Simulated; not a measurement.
# NH4+ (singlet): one geometry, many settings at scale of all distances = 1.527

Aim: run NH4+ (singlet) at one geometry under a spread of methods and options, and see what each costs and gives.

The runs use an electronic-structure code, Gaussian basis; the settings change from run to run.

18 further runs of the same task are left out: 17 that didn't finish, 1 set aside as unsound or not needed.

### Step 1. What is computed

The geometry derives from a PBE0/def2-TZVP stationary point (not a proven minimum). All distances are scaled together.

5 atoms, charge 1, spin multiplicity 1.

Atoms are counted from 1 here; the program's logs count them from 0.

No contacts short enough for the rule that draws bonds.

### Step 2. NEVPT4(SD)(8,4)/6-31G

Contents of in.yaml:

```yaml
crystal:
  periodic: [false, false, false]
  atoms:
    - {symbol: N, position_ang: [0.000000, 0.000000, 0.000000]}
    - {symbol: H, position_ang: [0.901454, 0.904446, 0.901256]}
    - {symbol: H, position_ang: [-0.905391, -0.898252, 0.903502]}
    - {symbol: H, position_ang: [-0.899377, 0.900316, -0.907445]}
    - {symbol: H, position_ang: [0.903314, -0.906509, -0.897313]}
basis:
  gaussian: {orbitals: 6-31G, point_charges: [{charge: 0.50, position_ang: [5.472, -0.769, 0.012]}]}
total_charge: 1
correlation: {method: fic_nevpt4_sd, electrons: outside_noble_gas, active_space: {window: {electrons: 8, orbitals: 4}}}
scf: {lower_state_search: light}
```

The run is started by

```bash
> dft run in.yaml --threads 1 --pin off --events-out ev --progress --plain --max-ram 2393MiB
```

The log of the run:

```text
Functional definition: HF
  name "HF"
  cite "Fock, Z. Phys. 61, 126 (1930) doi:10.1007/BF01340294"
  parent pbe
  exchange = exact_x
  correlation = 0
260 factors; integrals over basis functions are off by at most 1.5e-4 eV
mean field evaluation 1: about -1518.2079 eV, gradient 5.6e1 eV
mean field evaluation 2: about -1518.2074 eV, gradient 5.6e1 eV
mean field evaluation 4: about -1525.5838 eV, gradient 1.7e0 eV
mean field evaluation 8: about -1525.5916 eV, gradient 1.4e-4 eV
mean field -1525.59161676 eV, -56.0644578329 hartree, gradient 6.0e-7 eV, S^2 0.000000; 0 other end points of the search recorded, 0 dependent functions left out; unrestricted orbitals would lower it
reference -1525.59161676 eV, -56.0644578329 hartree; 5, 5 occupied and 12, 12 virtual orbitals, 260 factors
state -1525.59161676 eV, -56.0644578329 hartree
state -1525.59161676 eV, -56.0644578329 hartree; corrected -1530.73118133 eV, -56.2533333472 hartree
Total energy: -1530.73118133 eV, -56.2533333472 hartree
```

Wall time 0.18 s (1 thread of AMD EPYC 7R43, shared host).

From the report: 1 determinant; active occupations 2.00, 2.00, 2.00, 2.00.

### Step 3. CISD/STO-3G

Contents of in.yaml:

```yaml
crystal:
  periodic: [false, false, false]
  atoms:
    - {symbol: N, position_ang: [0.000000, 0.000000, 0.000000]}
    - {symbol: H, position_ang: [0.901454, 0.904446, 0.901256]}
    - {symbol: H, position_ang: [-0.905391, -0.898252, 0.903502]}
    - {symbol: H, position_ang: [-0.899377, 0.900316, -0.907445]}
    - {symbol: H, position_ang: [0.903314, -0.906509, -0.897313]}
basis:
  gaussian: {orbitals: STO-3G}
total_charge: 1
correlation: {active_space: {ras: {orbitals: [4, 0, 4], electrons: 8, max_holes: 2, max_particles: 2}, fixed_orbitals: true}}
output: {forces: true}
```

Launched as before.

The log of the run, cut to the lines that bear on the results:

```text
Functional definition: HF
  name "HF"
  cite "Fock, Z. Phys. 61, 126 (1930) doi:10.1007/BF01340294"
  parent pbe
[...]
116 factors; integrals over basis functions are off by at most 1.8e-6 eV
[...]
mean field -1507.33224462 eV, -55.3934382833 hartree, gradient 2.8e-6 eV, S^2 0.000000; 0 other end points of the search recorded, 0 dependent functions left out
reference -1507.33224462 eV, -55.3934382833 hartree; 5, 5 occupied and 4, 4 virtual orbitals, 116 factors
state -1512.31447460 eV, -55.5765318579 hartree
[...]
Total energy: -1512.31447460 eV, -55.5765318579 hartree
Atom 0 at     0.000000     0.000000     0.000000 Å, force    -0.000000     0.000000     0.000000 eV/Å
Atom 1 at     0.901454     0.904446     0.901256 Å, force    -3.765475    -3.777971    -3.764648 eV/Å
Atom 2 at    -0.905391    -0.898252     0.903502 Å, force     3.781918     3.752100    -3.774027 eV/Å
Atom 3 at    -0.899377     0.900316    -0.907445 Å, force     3.756799    -3.760720     3.790500 eV/Å
Atom 4 at     0.903314    -0.906509    -0.897313 Å, force    -3.773242     3.786591     3.748175 eV/Å
Dipole moment:    -0.000000     0.000000     0.000000 e Å
```

It took 0.09 s on 1 thread of AMD EPYC 7R43, shared host.

From the report: 105 determinants.

### Step 4. CCSD(T) on UHF/def2-TZVP

Changes to in.yaml since step 3:

```diff
@@ -9,5 +9,7 @@
 basis:
-  gaussian: {orbitals: STO-3G}
+  gaussian: {orbitals: def2-TZVP}
 total_charge: 1
-correlation: {active_space: {ras: {orbitals: [4, 0, 4], electrons: 8, max_holes: 2, max_particles: 2}, fixed_orbitals: true}}
-output: {forces: true}
+magnetization: {spin_polarized: true, initial_magnetization: 0}
+hamiltonian: {pseudopotentials: {relativity: none}}
+correlation: {method: ccsd_t, electrons: outside_noble_gas}
+scf: {lower_state_search: off}
```

The command is unchanged.

The log of the run, cut to the lines that bear on the results:

```text
Functional definition: HF
  name "HF"
  cite "Fock, Z. Phys. 61, 126 (1930) doi:10.1007/BF01340294"
  parent pbe
[...]
403 factors; integrals over basis functions are off by at most 6.4e-4 eV
[...]
mean field -1527.91150186 eV, -56.1497120379 hartree, gradient 6.7e-6 eV, S^2 0.000000; 0 other end points of the search recorded, 0 dependent functions left out
1 core orbitals not correlated: weight in the atoms' cores, before any rotation towards them, 1.000 or more for the frozen orbitals, at most 0.000 for the correlated occupied ones
reference -1527.91150186 eV, -56.1497120379 hartree; 4, 4 occupied and 50, 50 virtual orbitals, 403 factors
second order -7.71249300 eV of doubles, -0.00000000 eV of singles
cycle   1  -7.46325002 eV  change    2.5e-1 eV  update   9.5e-2
[...]
cycle  10  -8.05629810 eV  change    2.9e-6 eV  update   3.2e-6
perturbative correction -0.41108149 eV, -0.0151069663 hartree
Total energy: -1536.37888145 eV, -56.4608824984 hartree
Checks for a lower state left out: stability, starts, cluster_reference, orbital_swaps, neighbouring_geometries, increment
```

Wall time 1.3 s (1 thread of AMD EPYC 7R43, shared host).

From the report: ⟨S²⟩ of the determinant 0.000 (pure singlet: 0.00); correlation -8.4674 eV; T1 0.016; largest double amplitude 0.10.

### Step 5. CCSDTQ on RHF/STO-3G

Changes to in.yaml since step 4:

```diff
@@ -9,7 +9,7 @@
 basis:
-  gaussian: {orbitals: def2-TZVP}
+  gaussian: {orbitals: STO-3G}
 total_charge: 1
-magnetization: {spin_polarized: true, initial_magnetization: 0}
-hamiltonian: {pseudopotentials: {relativity: none}}
-correlation: {method: ccsd_t, electrons: outside_noble_gas}
+magnetization: {spin_polarized: false}
+hamiltonian: {pseudopotentials: {relativity: scalar}}
+correlation: {method: ccsdtq, electrons: all}
 scf: {lower_state_search: off}
```

Same command.

The log of the run, cut to the lines that bear on the results:

```text
Functional definition: HF
  name "HF"
  cite "Fock, Z. Phys. 61, 126 (1930) doi:10.1007/BF01340294"
  parent pbe
[...]
125 factors; integrals over basis functions are off by at most 2.3e-8 eV
[...]
mean field -1507.92560337 eV, -55.4152438152 hartree, gradient 2.7e-6 eV, S^2 0.000000; 0 other end points of the search recorded, 0 dependent functions left out
reference -1507.92560337 eV, -55.4152438152 hartree; 5, 5 occupied and 4, 4 virtual orbitals, 125 factors
second order -4.30568880 eV of doubles, -0.00000000 eV of singles
cycle   1  -4.82205738 eV  change   -5.2e-1 eV  update   1.2e-1
[...]
cycle  13  -5.71939393 eV  change    2.4e-7 eV  update   4.0e-7
Total energy: -1513.64499730 eV, -55.6254276653 hartree
Relativity: scalar
Checks for a lower state left out: stability, starts, cluster_reference, orbital_swaps, neighbouring_geometries, increment
```

Wall time 1.2 s (1 thread of AMD EPYC 7R43, shared host).

From the report: correlation -5.7194 eV; T1 0.014; largest double amplitude 0.16.

### Step 6. CCSDT(Q)/B/def2-SVP

Changes to in.yaml since step 5:

```diff
@@ -9,7 +9,7 @@
 basis:
-  gaussian: {orbitals: STO-3G}
+  gaussian: {orbitals: def2-SVP}
 total_charge: 1
 magnetization: {spin_polarized: false}
-hamiltonian: {pseudopotentials: {relativity: scalar}}
-correlation: {method: ccsdtq, electrons: all}
-scf: {lower_state_search: off}
+hamiltonian: {xc: {name: B3LYP}}
+correlation: {method: ccsdt_q_b, electrons: valence}
+accuracy: high
```

The command is unchanged.

The log of the run, cut to the lines that bear on the results:

```text
Functional definition: B3LYP
  name "B3LYP"
  cite "Stephens, Devlin, Chabalowski & Frisch, J. Phys. Chem. 98, 11623 (1994) doi:10.1021/j100096a001"
  cite "Becke, Phys. Rev. A 38, 3098 (1988) doi:10.1103/PhysRevA.38.3098"
  cite "Lee, Yang & Parr, Phys. Rev. B 37, 785 (1988) doi:10.1103/PhysRevB.37.785"
  cite "Vosko, Wilk & Nusair, Can. J. Phys. 58, 1200 (1980) doi:10.1139/p80-159"
[...]
753 factors; integrals over basis functions are off by at most 2.7e-9 eV
[...]
mean field -1537.92968295 eV, -56.5178734021 hartree, gradient 3.1e-10 eV, S^2 0.000000; 0 other end points of the search recorded, 0 dependent functions left out
1 core orbitals not correlated: weight in the atoms' cores, before any rotation towards them, 1.000 or more for the frozen orbitals, at most 0.000 for the correlated occupied ones
reference -1525.93070379 eV, -56.0769190514 hartree; 4, 4 occupied and 29, 29 virtual orbitals, 753 factors
second order -7.04554275 eV of doubles, -0.26663902 eV of singles
cycle   1  -6.83293867 eV  change    4.7e-1 eV  update   1.1e-1
[...]
cycle  22  -7.76563720 eV  change  -7.5e-10 eV  update  2.0e-10
perturbative correction -0.04461356 eV, -0.0016395180 hartree
Total energy: -1533.74095455 eV, -56.3639404727 hartree
```

Run time: 3.8 s. Hardware: 1 thread of AMD EPYC 7R43, shared host.

From the report: correlation -7.8103 eV; T1 0.012; largest double amplitude 0.12. The orbitals are Kohn-Sham ones, so correlation energy and T1 don't compare with those on Hartree-Fock orbitals.

### Step 7. CCSD on RHF/x2c-TZVPPall

Changes to in.yaml since step 6:

```diff
@@ -9,7 +9,7 @@
 basis:
-  gaussian: {orbitals: def2-SVP}
+  gaussian: {orbitals: x2c-TZVPPall}
 total_charge: 1
 magnetization: {spin_polarized: false}
-hamiltonian: {xc: {name: B3LYP}}
-correlation: {method: ccsdt_q_b, electrons: valence}
-accuracy: high
+correlation: {method: ccsd, electrons: valence}
+scf: {lower_state_search: light}
+output: {forces: true}
```

Launched as before.

The log of the run, cut to the lines that bear on the results:

```text
Functional definition: HF
  name "HF"
  cite "Fock, Z. Phys. 61, 126 (1930) doi:10.1007/BF01340294"
  parent pbe
[...]
485 factors; integrals over basis functions are off by at most 1.2e-3 eV
[...]
mean field -1528.72711066 eV, -56.1796851081 hartree, gradient 1.1e-6 eV, S^2 0.000000; 0 other end points of the search recorded, 0 dependent functions left out; unrestricted orbitals would lower it
1 core orbitals not correlated: weight in the atoms' cores, before any rotation towards them, 1.000 or more for the frozen orbitals, at most 0.000 for the correlated occupied ones
reference -1528.72711066 eV, -56.1796851081 hartree; 4, 4 occupied and 82, 82 virtual orbitals, 485 factors
second order -7.88518927 eV of doubles, -0.00000000 eV of singles
cycle   1  -7.59982601 eV  change    2.9e-1 eV  update   9.4e-2
[...]
cycle  10  -8.19046356 eV  change    3.8e-6 eV  update   3.7e-6
[...]
Total energy: -1536.91757421 eV, -56.4806790922 hartree
Relativity: scalar
Atom 0 at     0.000000     0.000000     0.000000 Å, force    -0.000000    -0.000000     0.000000 eV/Å
Atom 1 at     0.901454     0.904446     0.901256 Å, force    -3.027736    -3.037783    -3.027070 eV/Å
Atom 2 at    -0.905391    -0.898252     0.903502 Å, force     3.040957     3.016981    -3.034612 eV/Å
Atom 3 at    -0.899377     0.900316    -0.907445 Å, force     3.020759    -3.023912     3.047857 eV/Å
Atom 4 at     0.903314    -0.906509    -0.897313 Å, force    -3.033981     3.044714     3.013825 eV/Å
Dipole moment:    -0.000000     0.000000     0.000000 e Å
```

Run time: 4.4 s. Hardware: 1 thread of AMD EPYC 7R43, shared host; peak memory 0.3 GiB.

From the report: correlation -8.1905 eV; T1 0.016; largest double amplitude 0.10.

### Step 8. HF/6-31G*

Changes to in.yaml since step 7:

```diff
@@ -9,7 +9,6 @@
 basis:
-  gaussian: {orbitals: x2c-TZVPPall}
+  gaussian: {orbitals: "6-31G*"}
 total_charge: 1
 magnetization: {spin_polarized: false}
-correlation: {method: ccsd, electrons: valence}
-scf: {lower_state_search: light}
-output: {forces: true}
+hamiltonian: {xc: hf}
+output: {forces: true, orbitals: {seedname: orbitals}}
```

Same command.

The log of the run, cut to the lines that bear on the results:

```text
Functional definition: HF
  name "HF"
  cite "Fock, Z. Phys. 61, 126 (1930) doi:10.1007/BF01340294"
  parent pbe
[...]
263 factors; integrals over basis functions are off by at most 8.5e-4 eV
[...]
mean field -1527.11746227 eV, -56.1205316210 hartree, gradient 2.4e-5 eV, S^2 0.000000; 0 other end points of the search recorded, 0 dependent functions left out
[...]
reference -1527.11746227 eV, -56.1205316210 hartree; 5, 5 occupied and 18, 18 virtual orbitals, 263 factors
Total energy: -1527.11746227 eV, -56.1205316210 hartree
Atom 0 at     0.000000     0.000000     0.000000 Å, force    -0.000000     0.000000     0.000000 eV/Å
Atom 1 at     0.901454     0.904446     0.901256 Å, force    -3.499629    -3.511243    -3.498860 eV/Å
Atom 2 at    -0.905391    -0.898252     0.903502 Å, force     3.514911     3.487199    -3.507577 eV/Å
Atom 3 at    -0.899377     0.900316    -0.907445 Å, force     3.491566    -3.495210     3.522887 eV/Å
Atom 4 at     0.903314    -0.906509    -0.897313 Å, force    -3.506848     3.519254     3.483550 eV/Å
Dipole moment:     0.000000    -0.000000    -0.000000 e Å
```

Run time: 0.12 s. Hardware: 1 thread of AMD EPYC 7R43, shared host.

### Step 9. MRCISD+Q(2,8)/6-31G*

Changes to in.yaml since step 8:

```diff
@@ -11,4 +11,3 @@
 total_charge: 1
-magnetization: {spin_polarized: false}
-hamiltonian: {xc: hf}
-output: {forces: true, orbitals: {seedname: orbitals}}
+correlation: {method: fic_mrcisd_q, electrons: valence, active_space: {window: {electrons: 2, orbitals: 8}, states: [{multiplicity: 1, weights: [1, 0.5, 1]}], root: 0}}
+scf: {lower_state_search: off}
```

Launched as before.

The log of the run, cut to the lines that bear on the results:

```text
Functional definition: HF
  name "HF"
  cite "Fock, Z. Phys. 61, 126 (1930) doi:10.1007/BF01340294"
  parent pbe
[...]
445 factors; integrals over basis functions are off by at most 9.3e-8 eV
[...]
mean field -1527.11750709 eV, -56.1205332683 hartree, gradient 2.5e-6 eV, S^2 0.000000; 0 other end points of the search recorded, 0 dependent functions left out
reference -1527.11750709 eV, -56.1205332683 hartree; 5, 5 occupied and 18, 18 virtual orbitals, 445 factors
state -1527.95041753 eV, -56.1511421622 hartree
state -1520.97841631 eV, -55.8949258430 hartree
state -1519.45556478 eV, -55.8389620816 hartree
contracted CI cycle   1: correlation 0.00000000 eV, 0.0000000000 hartree, residual 2.03e1 eV
contracted CI cycle   2: correlation -5.03162729 eV, -0.1849088924 hartree, residual 5.03e0 eV
contracted CI cycle   3: correlation -5.53612873 eV, -0.2034489784 hartree, residual 2.07e0 eV
[...]
contracted CI cycle  10: correlation -5.55755614 eV, -0.2042364212 hartree, residual 1.83e-2 eV
contracted CI cycle  11: correlation -5.55756593 eV, -0.2042367808 hartree, residual 1.08e-2 eV
contracted CI cycle  12: correlation -5.55756892 eV, -0.2042368909 hartree, residual 5.40e-3 eV
contracted CI cycle  13: correlation -5.55756963 eV, -0.2042369169 hartree, residual 2.64e-3 eV
contracted CI cycle  14: correlation -5.55756978 eV, -0.2042369224 hartree, residual 1.17e-3 eV
contracted CI cycle  15: correlation -5.55756982 eV, -0.2042369240 hartree, residual 7.55e-4 eV
contracted CI cycle  16: correlation -5.55756984 eV, -0.2042369247 hartree, residual 4.56e-4 eV
contracted CI cycle  17: correlation -5.55756985 eV, -0.2042369248 hartree, residual 1.75e-4 eV
state -1519.45556478 eV, -55.8389620816 hartree; corrected -1525.89588024 eV, -56.0756393094 hartree
Total energy: -1534.26037648 eV, -56.3830288765 hartree
Checks for a lower state left out: stability, starts, cluster_reference, orbital_swaps, neighbouring_geometries, increment
```

Wall time 4.3 s (1 thread of AMD EPYC 7R43, shared host).

From the report: 34 determinants; active occupations (of the averaged states) 1.35, 0.40, 0.21, 0.04, 0.00, 0.00, 0.00, 0.00.

### Step 10. CCSDT(Q)/B on RHF/def2-SVP

Changes to in.yaml since step 9:

```diff
@@ -9,5 +9,6 @@
 basis:
-  gaussian: {orbitals: "6-31G*"}
+  gaussian: {orbitals: def2-SVP}
 total_charge: 1
-correlation: {method: fic_mrcisd_q, electrons: valence, active_space: {window: {electrons: 2, orbitals: 8}, states: [{multiplicity: 1, weights: [1, 0.5, 1]}], root: 0}}
-scf: {lower_state_search: off}
+magnetization: {spin_polarized: false}
+correlation: {method: ccsdt_q_b, electrons: valence}
+output: {forces: true}
```

Launched as before.

The log of the run, cut to the lines that bear on the results:

```text
Functional definition: HF
  name "HF"
  cite "Fock, Z. Phys. 61, 126 (1930) doi:10.1007/BF01340294"
  parent pbe
[...]
623 factors; integrals over basis functions are off by at most 1.1e-7 eV
[...]
mean field -1526.24818666 eV, -56.0885863315 hartree, gradient 1.2e-6 eV, S^2 0.000000; 0 other end points of the search recorded, 0 dependent functions left out; unrestricted orbitals would lower it
1 core orbitals not correlated: weight in the atoms' cores, before any rotation towards them, 1.000 or more for the frozen orbitals, at most 0.000 for the correlated occupied ones
reference -1526.24818666 eV, -56.0885863315 hartree; 4, 4 occupied and 29, 29 virtual orbitals, 623 factors
second order -6.65420512 eV of doubles, -0.00000000 eV of singles
cycle   1  -6.53736472 eV  change    1.2e-1 eV  update   1.1e-1
[...]
cycle  15  -7.46108135 eV  change    8.6e-7 eV  update   1.2e-7
perturbative correction -0.04086779 eV, -0.0015018635 hartree
[...]
Total energy: -1533.75013580 eV, -56.3642778775 hartree
Atom 0 at     0.000000     0.000000     0.000000 Å, force     0.000000     0.000000    -0.000001 eV/Å
Atom 1 at     0.901454     0.904446     0.901256 Å, force    -2.964755    -2.974594    -2.964103 eV/Å
Atom 2 at    -0.905391    -0.898252     0.903502 Å, force     2.977701     2.954224    -2.971488 eV/Å
Atom 3 at    -0.899377     0.900316    -0.907445 Å, force     2.957924    -2.961011     2.984458 eV/Å
Atom 4 at     0.903314    -0.906509    -0.897313 Å, force    -2.970871     2.981381     2.951134 eV/Å
Dipole moment:    -0.000000     0.000000    -0.000000 e Å
```

Run time: 24 s. Hardware: 1 thread of AMD EPYC 7R43, shared host; peak memory 0.48 GiB.

From the report: correlation -7.5019 eV; T1 0.022; largest double amplitude 0.12.

### Step 11. All runs side by side

```
                                           level         correlated  functions  energy (eV)    time
   NEVPT4(SD)(8,4)/6-31G (beside a point charge)  outside noble gas         17   -1530.7312  0.18 s
                                     CISD/STO-3G  outside noble gas          9   -1512.3145  0.09 s
                        CCSD(T) on UHF/def2-TZVP  outside noble gas         55   -1536.3789   1.3 s
           CCSDTQ on RHF/STO-3G (relativity set)                all          9   -1513.6450   1.2 s
         CCSDT(Q)/B/def2-SVP (on B3LYP orbitals)            valence         34   -1533.7410   3.8 s
                        CCSD on RHF/x2c-TZVPPall            valence         87   -1536.9176   4.4 s
                                       HF/6-31G*                            23   -1527.1175  0.12 s
MRCISD+Q(2,8)/6-31G* (lowest root of an average)            valence         23   -1534.2604   4.3 s
                      CCSDT(Q)/B on RHF/def2-SVP            valence         34   -1533.7501    24 s
```

### Step 12. What came out

| quantity | value |
| --- | --- |
| runs | 9 |
| quickest | CISD/STO-3G, 0.09 s |
| slowest | CCSDT(Q)/B on RHF/def2-SVP, 24 s |

**Reading.** Total energies in different bases, with other cores or another treatment of relativity can't be set against each other. CCSDT(Q)/B on RHF/def2-SVP took 267 times as long as CISD/STO-3G; the jobs differ in more than the method.
